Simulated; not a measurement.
**AlHO (singlet): one geometry, many settings at distance Al1–O2 = 1.464 Å**

What do other methods and options give for AlHO (singlet) at this geometry, and how long do they take?

Method: the settings change from run to run; program: unnamed code, Gaussian basis.

43 further runs of the same task are left out: 21 for a known fault of the program, 16 that didn't finish, 6 set aside as unsound or not needed.

## 1. The geometry

The geometry derives from a PBE0/def2-TZVP stationary point (not a proven minimum). One bond is set to the value named and the two fragments are kept rigid.

3 atoms, charge 0, spin multiplicity 1.

Atoms are counted from 1 here; the program's logs count them from 0.

Bond lengths: Al1–O2 1.464 Å, Al1–H3 1.568 Å. Angles: O2–Al1–H3 180.0°.

## 2. MRCISD+Q(4,4)/STO-3G

The input, in.yaml:

```yaml
crystal:
  periodic: [false, false, false]
  atoms:
    - {symbol: Al, position_ang: [0.000000, 0.000000, 0.034778]}
    - {symbol: O, position_ang: [0.000000, 0.000000, 1.498778]}
    - {symbol: H, position_ang: [0.000000, 0.000000, -1.533557]}
basis:
  gaussian: {orbitals: STO-3G}
correlation: {method: fic_mrcisd_q, electrons: outside_noble_gas, active_space: {window: {electrons: 4, orbitals: 4}}}
scf: {lower_state_search: off}
```

On the command line:

```
dft run in.yaml --threads 1 --pin off --events-out ev --progress --plain --max-ram 2393MiB
```

What it wrote (excerpt; [...] marks lines left out):

```text
Functional definition: HF
  name "HF"
  cite "Fock, Z. Phys. 61, 126 (1930) doi:10.1007/BF01340294"
  parent pbe
[...]
177 factors; integrals over basis functions are off by at most 3.1e-5 eV
[...]
mean field -8526.07196794 eV, -313.3273656428 hartree, gradient 2.3e-6 eV, S^2 0.000000; 0 other end points of the search recorded, 0 dependent functions left out
reference -8526.07196794 eV, -313.3273656428 hartree; 11, 11 occupied and 4, 4 virtual orbitals, 177 factors
state -8527.76156302 eV, -313.3894571167 hartree
contracted CI cycle   1: correlation 0.00000000 eV, 0.0000000000 hartree, residual 8.15e0 eV
contracted CI cycle   2: correlation -1.58532079 eV, -0.0582594643 hartree, residual 2.58e0 eV
contracted CI cycle   3: correlation -1.80332879 eV, -0.0662711105 hartree, residual 1.17e0 eV
contracted CI cycle   4: correlation -1.83564628 eV, -0.0674587566 hartree, residual 4.32e-1 eV
contracted CI cycle   5: correlation -1.84120339 eV, -0.0676629766 hartree, residual 1.70e-1 eV
contracted CI cycle   6: correlation -1.84184377 eV, -0.0676865101 hartree, residual 6.18e-2 eV
contracted CI cycle   7: correlation -1.84193739 eV, -0.0676899507 hartree, residual 2.42e-2 eV
contracted CI cycle   8: correlation -1.84194976 eV, -0.0676904053 hartree, residual 9.67e-3 eV
contracted CI cycle   9: correlation -1.84195182 eV, -0.0676904810 hartree, residual 3.10e-3 eV
contracted CI cycle  10: correlation -1.84195207 eV, -0.0676904901 hartree, residual 1.19e-3 eV
state -8527.76156302 eV, -313.3894571167 hartree; corrected -8529.73763157 eV, -313.4620762963 hartree
Total energy: -8529.73763157 eV, -313.4620762963 hartree
Checks for a lower state left out: stability, starts, cluster_reference, orbital_swaps, neighbouring_geometries, increment
```

Run time: 0.36 s. Hardware: 1 thread of Arm Neoverse V1, shared host.

From the report: 20 determinants; active occupations 1.93, 1.93, 0.07, 0.07.

## 3. BCCD(T) on RHF/6-31G

The input, in.yaml:

```yaml
crystal:
  periodic: [false, false, false]
  atoms:
    - {symbol: Al, position_ang: [0.000000, 0.000000, 0.034778]}
    - {symbol: O, position_ang: [0.000000, 0.000000, 1.498778]}
    - {symbol: H, position_ang: [0.000000, 0.000000, -1.533557]}
basis:
  gaussian: {orbitals: 6-31G}
magnetization: {spin_polarized: false}
hamiltonian: {pseudopotentials: {relativity: scalar}}
correlation: {method: bccd_t, electrons: outside_noble_gas}
output: {forces: true}
```

The command is unchanged.

What it wrote (excerpt; [...] marks lines left out):

```text
Functional definition: HF
  name "HF"
  cite "Fock, Z. Phys. 61, 126 (1930) doi:10.1007/BF01340294"
  parent pbe
[...]
250 factors; integrals over basis functions are off by at most 1.0e-4 eV
[...]
mean field -8644.10092371 eV, -317.6648497644 hartree, gradient 1.5e-6 eV, S^2 0.000000; 0 other end points of the search recorded, 0 dependent functions left out
6 core orbitals not correlated: weight in the atoms' cores, before any rotation towards them, 1.000 or more for the frozen orbitals, at most 0.000 for the correlated occupied ones
reference -8644.10092371 eV, -317.6648497644 hartree; 5, 5 occupied and 13, 13 virtual orbitals, 250 factors
second order -5.04035499 eV of doubles, -0.00000000 eV of singles
cycle   1  -4.35352762 eV  change    6.9e-1 eV  update   1.6e-1
[...]
cycle  12  -4.90323142 eV  change   -9.6e-6 eV  update   3.4e-6
perturbative correction -0.30434288 eV, -0.0111843944 hartree
[...]
Total energy: -8649.30849801 eV, -317.8562245898 hartree
Relativity: scalar
Atom 0 at     0.000000     0.000000     0.034778 Å, force    -0.000000    -0.000000   -12.478961 eV/Å
Atom 1 at     0.000000     0.000000     1.498778 Å, force    -0.000000    -0.000000    12.911041 eV/Å
Atom 2 at     0.000000     0.000000    -1.533557 Å, force     0.000000     0.000000    -0.432079 eV/Å
Dipole moment:    -0.000000     0.000000    -0.830110 e Å
```

Run time: 0.42 s. Hardware: 1 thread of Arm Neoverse V1, shared host.

From the report: correlation -5.2076 eV; largest double amplitude 0.06.

## 4. CISD/6-31G*

The input, in.yaml:

```yaml
crystal:
  periodic: [false, false, false]
  atoms:
    - {symbol: Al, position_ang: [0.000000, 0.000000, 0.034778]}
    - {symbol: O, position_ang: [0.000000, 0.000000, 1.498778]}
    - {symbol: H, position_ang: [0.000000, 0.000000, -1.533557]}
basis:
  gaussian: {orbitals: "6-31G*"}
correlation: {active_space: {ras: {orbitals: [5, 0, 25], electrons: 10, max_holes: 2, max_particles: 2}, fixed_orbitals: true}}
```

Same command.

What it wrote:

```text
Functional definition: HF
  name "HF"
  cite "Fock, Z. Phys. 61, 126 (1930) doi:10.1007/BF01340294"
  parent pbe
  exchange = exact_x
  correlation = 0
323 factors; integrals over basis functions are off by at most 9.3e-4 eV
mean field evaluation 1: about -8627.5483 eV, gradient 5.3e1 eV
mean field evaluation 2: about -8627.5599 eV, gradient 5.3e1 eV
mean field evaluation 4: about -8633.7424 eV, gradient 3.7e0 eV
mean field evaluation 8: about -8633.8043 eV, gradient 1.3e-3 eV
mean field -8633.80429960 eV, -317.2864558077 hartree, gradient 1.5e-6 eV, S^2 0.000000; 0 other end points of the search recorded, 0 dependent functions left out
reference -8633.80429960 eV, -317.2864558077 hartree; 11, 11 occupied and 25, 25 virtual orbitals, 323 factors
state -8640.10077366 eV, -317.5178469615 hartree
Total energy: -8640.10077366 eV, -317.5178469615 hartree
```

Run time: 0.76 s. Hardware: 1 thread of Arm Neoverse V1, shared host.

From the report: 6,152 determinants.

## 5. MRCISD+Q(relaxed)(6,5)/6-31G*

Changes to in.yaml since step 4:

```diff
@@ -8,2 +8,3 @@
   gaussian: {orbitals: "6-31G*"}
-correlation: {active_space: {ras: {orbitals: [5, 0, 25], electrons: 10, max_holes: 2, max_particles: 2}, fixed_orbitals: true}}
+correlation: {method: fic_mrcisd_q_relaxed, electrons: outside_noble_gas, active_space: {window: {electrons: 6, orbitals: 5}}}
+accuracy: high
```

Launched as before.

What it wrote (excerpt; [...] marks lines left out):

```text
Functional definition: HF
  name "HF"
  cite "Fock, Z. Phys. 61, 126 (1930) doi:10.1007/BF01340294"
  parent pbe
[...]
626 factors; integrals over basis functions are off by at most 3.4e-9 eV
[...]
mean field -8633.80442334 eV, -317.2864603549 hartree, gradient 1.0e-8 eV, S^2 0.000000; 0 other end points of the search recorded, 0 dependent functions left out
reference -8633.80442334 eV, -317.2864603549 hartree; 11, 11 occupied and 25, 25 virtual orbitals, 626 factors
state -8635.51324250 eV, -317.3492583008 hartree
contracted CI cycle   1: correlation 0.00000000 eV, 0.0000000000 hartree, residual 2.20e1 eV
contracted CI cycle   2: correlation -4.61072214 eV, -0.1694409132 hartree, residual 4.89e0 eV
contracted CI cycle   3: correlation -4.87731196 eV, -0.1792379086 hartree, residual 1.94e0 eV
contracted CI cycle   4: correlation -4.92407063 eV, -0.1809562580 hartree, residual 1.02e0 eV
[...]
contracted CI cycle  10: correlation -4.94536587 eV, -0.1817388438 hartree, residual 1.17e-2 eV
contracted CI cycle  11: correlation -4.94536799 eV, -0.1817389216 hartree, residual 5.18e-3 eV
contracted CI cycle  12: correlation -4.94536835 eV, -0.1817389349 hartree, residual 3.11e-3 eV
contracted CI cycle  13: correlation -4.94536850 eV, -0.1817389402 hartree, residual 1.46e-3 eV
contracted CI cycle  14: correlation -4.94536853 eV, -0.1817389414 hartree, residual 5.41e-4 eV
contracted CI cycle  15: correlation -4.94536853 eV, -0.1817389415 hartree, residual 1.92e-4 eV
contracted CI cycle  16: correlation -4.94536853 eV, -0.1817389415 hartree, residual 7.40e-5 eV
contracted CI cycle  17: correlation -4.94536853 eV, -0.1817389415 hartree, residual 3.34e-5 eV
contracted CI cycle  18: correlation -4.94536853 eV, -0.1817389415 hartree, residual 1.29e-5 eV
state -8635.51324250 eV, -317.3492583008 hartree; corrected -8640.81833201 eV, -317.5442167442 hartree
Total energy: -8640.81833201 eV, -317.5442167442 hartree
```

It took 2.1 s on 1 thread of Arm Neoverse V1, shared host.

From the report: 28 determinants; active occupations 2.00, 1.96, 1.96, 0.04, 0.04.

## 6. MRCISD+Q(relaxed)(4,3)/6-31G

The input, in.yaml:

```yaml
crystal:
  periodic: [false, false, false]
  atoms:
    - {symbol: Al, position_ang: [0.000000, 0.000000, 0.034778]}
    - {symbol: O, position_ang: [0.000000, 0.000000, 1.498778]}
    - {symbol: H, position_ang: [0.000000, 0.000000, -1.533557]}
basis:
  gaussian: {orbitals: 6-31G, fitting: {mean_field: def2-universal-jkfit}}
correlation: {method: fic_mrcisd_q_relaxed, electrons: outside_noble_gas, active_space: {window: {electrons: 4, orbitals: 3}}}
```

Launched as before.

What it wrote (excerpt; [...] marks lines left out):

```text
Functional definition: HF
  name "HF"
  cite "Fock, Z. Phys. 61, 126 (1930) doi:10.1007/BF01340294"
  parent pbe
[...]
223 factors; integrals over basis functions are off by at most 7.6e-2 eV
[...]
mean field -8631.97694087 eV, -317.2193016129 hartree, gradient 1.1e-6 eV, S^2 0.000000; 0 other end points of the search recorded, 0 dependent functions left out
reference -8631.97694087 eV, -317.2193016129 hartree; 11, 11 occupied and 13, 13 virtual orbitals, 223 factors
state -8632.55275150 eV, -317.2404622633 hartree
contracted CI cycle   1: correlation 0.00000000 eV, 0.0000000000 hartree, residual 1.81e1 eV
contracted CI cycle   2: correlation -3.72464036 eV, -0.1368780086 hartree, residual 4.72e0 eV
contracted CI cycle   3: correlation -4.11153917 eV, -0.1510962776 hartree, residual 1.97e0 eV
contracted CI cycle   4: correlation -4.18722551 eV, -0.1538776991 hartree, residual 7.42e-1 eV
[...]
contracted CI cycle   6: correlation -4.28889331 eV, -0.1576139219 hartree, residual 1.35e-1 eV
contracted CI cycle   7: correlation -4.28935432 eV, -0.1576308639 hartree, residual 8.03e-2 eV
contracted CI cycle   8: correlation -4.28950554 eV, -0.1576364210 hartree, residual 4.84e-2 eV
contracted CI cycle   9: correlation -4.28954570 eV, -0.1576378968 hartree, residual 2.05e-2 eV
contracted CI cycle  10: correlation -4.28955193 eV, -0.1576381257 hartree, residual 8.16e-3 eV
contracted CI cycle  11: correlation -4.28955285 eV, -0.1576381596 hartree, residual 2.70e-3 eV
contracted CI cycle  12: correlation -4.28955299 eV, -0.1576381647 hartree, residual 9.88e-4 eV
contracted CI cycle  13: correlation -4.28955300 eV, -0.1576381653 hartree, residual 3.74e-4 eV
state -8632.42173763 eV, -317.2356475921 hartree; corrected -8637.04758771 eV, -317.4056444473 hartree
state -8632.55275150 eV, -317.2404622633 hartree; corrected -8637.11225743 eV, -317.4080210156 hartree
Total energy: -8637.11225743 eV, -317.4080210156 hartree
```

Run time: 0.84 s. Hardware: 1 thread of Arm Neoverse V1, shared host.

From the report: 9 determinants; active occupations 2.00, 1.96, 0.04.

## 7. BCCD(T) on RHF/6-31G

The input, in.yaml:

```yaml
crystal:
  periodic: [false, false, false]
  atoms:
    - {symbol: Al, position_ang: [0.000000, 0.000000, 0.034778]}
    - {symbol: O, position_ang: [0.000000, 0.000000, 1.498778]}
    - {symbol: H, position_ang: [0.000000, 0.000000, -1.533557]}
basis:
  gaussian: {orbitals: 6-31G}
magnetization: {spin_polarized: false}
hamiltonian: {pseudopotentials: {relativity: scalar}}
correlation: {method: bccd_t, electrons: all}
```

The command is unchanged.

What it wrote (excerpt; [...] marks lines left out):

```text
Functional definition: HF
  name "HF"
  cite "Fock, Z. Phys. 61, 126 (1930) doi:10.1007/BF01340294"
  parent pbe
[...]
250 factors; integrals over basis functions are off by at most 1.0e-4 eV
[...]
mean field -8644.10092371 eV, -317.6648497644 hartree, gradient 1.5e-6 eV, S^2 0.000000; 0 other end points of the search recorded, 0 dependent functions left out
reference -8644.10092371 eV, -317.6648497644 hartree; 11, 11 occupied and 13, 13 virtual orbitals, 250 factors
second order -5.14756105 eV of doubles, -0.00000000 eV of singles
cycle   1  -4.45209038 eV  change    7.0e-1 eV  update   1.6e-1
[...]
cycle  11  -5.00234467 eV  change    7.4e-6 eV  update   9.9e-6
perturbative correction -0.30751455 eV, -0.0113009512 hartree
Total energy: -8649.41078293 eV, -317.8599834916 hartree
Relativity: scalar
```

Wall time 0.33 s (1 thread of Arm Neoverse V1, shared host).

From the report: correlation -5.3099 eV; largest double amplitude 0.06.

## 8. BCCD(T) on UHF/6-31G*

The input, in.yaml:

```yaml
crystal:
  periodic: [false, false, false]
  atoms:
    - {symbol: Al, position_ang: [0.000000, 0.000000, 0.034778]}
    - {symbol: O, position_ang: [0.000000, 0.000000, 1.498778]}
    - {symbol: H, position_ang: [0.000000, 0.000000, -1.533557]}
basis:
  gaussian: {orbitals: "6-31G*"}
magnetization: {spin_polarized: true, initial_magnetization: 0}
correlation: {method: bccd_t, electrons: valence}
output: {forces: true}
```

Same command.

What it wrote (excerpt; [...] marks lines left out):

```text
Functional definition: HF
  name "HF"
  cite "Fock, Z. Phys. 61, 126 (1930) doi:10.1007/BF01340294"
  parent pbe
[...]
323 factors; integrals over basis functions are off by at most 9.3e-4 eV
[...]
mean field -8633.80429960 eV, -317.2864558077 hartree, gradient 6.0e-6 eV, S^2 0.000000; 3 other end points of the search recorded, 0 dependent functions left out
determinant -8633.80429960 eV, -317.2864558077 hartree, with singles and doubles -8640.54913482 eV, -317.5343239301 hartree
determinant -8630.39977073 eV, -317.1613416791 hartree, with singles and doubles -8635.79143981 eV, -317.3594818634 hartree
6 core orbitals not correlated: weight in the atoms' cores, before any rotation towards them, 1.000 or more for the frozen orbitals, at most 0.000 for the correlated occupied ones
reference -8633.80429960 eV, -317.2864558077 hartree; 5, 5 occupied and 25, 25 virtual orbitals, 323 factors
second order -6.63310397 eV of doubles, -0.00000000 eV of singles
cycle   1  -6.67611860 eV  change    6.9e-2 eV  update   3.1e-2
[...]
cycle  12  -6.69304958 eV  change   -7.1e-7 eV  update   4.6e-7
perturbative correction -0.28472206 eV, -0.0104633426 hartree
[...]
Total energy: -8640.78207125 eV, -317.5428841859 hartree
Atom 0 at     0.000000     0.000000     0.034778 Å, force    -0.000000    -0.000000    -9.904005 eV/Å
Atom 1 at     0.000000     0.000000     1.498778 Å, force    -0.000000    -0.000000    10.103314 eV/Å
Atom 2 at     0.000000     0.000000    -1.533557 Å, force    -0.000000    -0.000000    -0.199309 eV/Å
Dipole moment:    -0.000000     0.000000    -0.804188 e Å
```

It took 2.3 s on 1 thread of Arm Neoverse V1, shared host.

From the report: ⟨S²⟩ of the determinant 0.000 (pure singlet: 0.00); correlation -6.9778 eV; largest double amplitude 0.05.

## 9. CCSDT(Q)/B on RHF/6-31G

The input, in.yaml:

```yaml
crystal:
  periodic: [false, false, false]
  atoms:
    - {symbol: Al, position_ang: [0.000000, 0.000000, 0.034778]}
    - {symbol: O, position_ang: [0.000000, 0.000000, 1.498778]}
    - {symbol: H, position_ang: [0.000000, 0.000000, -1.533557]}
basis:
  gaussian: {orbitals: 6-31G}
magnetization: {spin_polarized: false}
correlation: {method: ccsdt_q_b, electrons: all}
accuracy: high
```

Launched as before.

What it wrote (excerpt; [...] marks lines left out):

```text
Functional definition: HF
  name "HF"
  cite "Fock, Z. Phys. 61, 126 (1930) doi:10.1007/BF01340294"
  parent pbe
[...]
470 factors; integrals over basis functions are off by at most 3.0e-9 eV
[...]
mean field -8631.97834895 eV, -317.2193533587 hartree, gradient 2.9e-8 eV, S^2 0.000000; 0 other end points of the search recorded, 0 dependent functions left out
reference -8631.97834895 eV, -317.2193533587 hartree; 11, 11 occupied and 13, 13 virtual orbitals, 470 factors
second order -5.14353681 eV of doubles, -0.00000000 eV of singles
cycle   1  -4.59519476 eV  change    5.5e-1 eV  update   1.7e-1
[...]
cycle  26  -5.31217780 eV  change  -3.1e-10 eV  update  9.9e-10
perturbative correction -0.01000344 eV, -0.0003676197 hartree
Total energy: -8637.30053019 eV, -317.4149399120 hartree
```

It took 6 s on 1 thread of Arm Neoverse V1, shared host.

From the report: correlation -5.3222 eV; T1 0.021; largest double amplitude 0.07.

## 10. CASSCF(2,2)/6-31G

Changes to in.yaml since step 9:

```diff
@@ -8,4 +8,3 @@
   gaussian: {orbitals: 6-31G}
-magnetization: {spin_polarized: false}
-correlation: {method: ccsdt_q_b, electrons: all}
-accuracy: high
+correlation: {active_space: {window: {electrons: 2, orbitals: 2}, states: [{multiplicity: 1, weights: [0.5, 0.5]}], root: 0}}
+scf: {lower_state_search: full}
```

Launched as before.

What it wrote:

```text
Functional definition: HF
  name "HF"
  cite "Fock, Z. Phys. 61, 126 (1930) doi:10.1007/BF01340294"
  parent pbe
  exchange = exact_x
  correlation = 0
442 factors; integrals over basis functions are off by at most 1.4e-7 eV
mean field evaluation 1: about -8625.5560 eV, gradient 5.2e1 eV
mean field evaluation 2: about -8625.5651 eV, gradient 5.2e1 eV
mean field evaluation 4: about -8631.9250 eV, gradient 3.2e0 eV
mean field evaluation 8: about -8631.9784 eV, gradient 2.0e-3 eV
mean field -8631.97834889 eV, -317.2193533567 hartree, gradient 1.6e-6 eV, S^2 0.000000; 0 other end points of the search recorded, 0 dependent functions left out
reference -8631.97834889 eV, -317.2193533567 hartree; 11, 11 occupied and 13, 13 virtual orbitals, 442 factors
state -8631.42445736 eV, -317.1989982182 hartree
state -8627.27860827 eV, -317.0466410743 hartree
Total energy: -8631.42445736 eV, -317.1989982182 hartree
```

Wall time 0.54 s (1 thread of Arm Neoverse V1, shared host).

From the report: 4 determinants; active occupations (of the averaged states) 1.50, 0.50.

## 11. The runs in one table

Where basis and cores are those of an earlier FCI/6-31G run (-8637.2077 eV), and the state is the same kind, the miss against it is given.

```
                                        level         correlated  functions  energy (eV)  from FCI (meV)    time
                         MRCISD+Q(4,4)/STO-3G  outside noble gas         15   -8529.7376                  0.36 s
        BCCD(T) on RHF/6-31G (relativity set)  outside noble gas         24   -8649.3085                  0.42 s
                                  CISD/6-31G*            valence         36   -8640.1008                  0.76 s
                MRCISD+Q(relaxed)(6,5)/6-31G*  outside noble gas         36   -8640.8183                   2.1 s
                 MRCISD+Q(relaxed)(4,3)/6-31G  outside noble gas         24   -8637.1123            95.4  0.84 s
        BCCD(T) on RHF/6-31G (relativity set)                all         24   -8649.4108                  0.33 s
                        BCCD(T) on UHF/6-31G*            valence         36   -8640.7821                   2.3 s
                      CCSDT(Q)/B on RHF/6-31G                all         24   -8637.3005                     6 s
CASSCF(2,2)/6-31G (lowest root of an average)                            24   -8631.4245                  0.54 s
```

## 12. What came out

| quantity | value |
| --- | --- |
| runs | 9 |
| quickest | BCCD(T) on RHF/6-31G (relativity set), 0.33 s |
| slowest | CCSDT(Q)/B on RHF/6-31G, 6 s |

Total energies in different bases, with other cores or another treatment of relativity can't be set against each other. CCSDT(Q)/B on RHF/6-31G took 18 times as long as BCCD(T) on RHF/6-31G (relativity set); the jobs differ in more than the method.
